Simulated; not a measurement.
How far a parabola holds: energy against volume of rock-salt NaBr

We consider rock-salt NaBr, described by r²SCAN (PAW). Numerical settings: plane-wave cutoff 560 eV, 10×10×10 k mesh, Fermi–Dirac smearing 0.01 eV, scalar-relativistic PAW data made under PBE. The cell has no free parameter but its volume, all volumes share cutoff and mesh, and the runs aren't spin-polarised. Energies are free energies at the run's smearing, counted from the lowest row; static lattice.

```
V (Å³/atom)  E (meV/atom)
-----------  ------------
24.723                  ?
25.249               3.18
25.775               0.76
26.301               0.00
26.827               0.71
27.353               2.73
```

Problem. Using a parabola, estimate the missing E at V = 24.723 from the other rows, showing the fit.

Solution. With u = V - 26.3, the rows have u = -1.0510, -0.5250, 0.0010, 0.5270, 1.0530. Least squares gives E = -0.002 - 0.1860·u + 2.6720·u². Residuals (row less fit): 0.035, -0.072, 0.002, 0.068, -0.035; standard error 0.078 (degrees of freedom: 2). The fitted curve has its minimum at V = 26.3, where E = -0.01. Its curvature is d²E/dV² = 2 × 2.6720 meV/Å⁶, so B = V0·d²E/dV² × 0.1602 = 22.5 GPa. At the withheld row, u = -1.5770, so E = -0.002 - 0.1860 × (-1.5770) + 2.6720 × (-1.5770)² = 6.936 meV/atom. The calculation gives 7.45 meV/atom, 0.514 meV/atom above the prediction (6.9 % of the range of E in the table). The row lies outside the fitted rows, so this is an extrapolation. From the scatter of the fitted rows alone, a prediction at this place has a standard error of 0.185 meV/atom, so the miss is 2.8 times that.

The residuals are curvature that a parabola lacks, not noise. A solid that stiffens under compression and softens on expansion lies above the parabola at the compressed end and under it at the expanded end, as this row does. A third-order Birch-Murnaghan fit to the whole scan has B0 = 22.4 GPa. Only scans are tabulated whose curvature falls smoothly with volume, and where the parabola meets the shown rows within 5 % of their range and misses the end by 0.1 meV or more.

Measured, for comparison: bulk modulus 22.6 GPa (4 K, not corrected to a static lattice; as tabulated in Doll and Stoll (1998), arXiv:cond-mat/9801031). Computed less measured: bulk modulus -0.9 %.
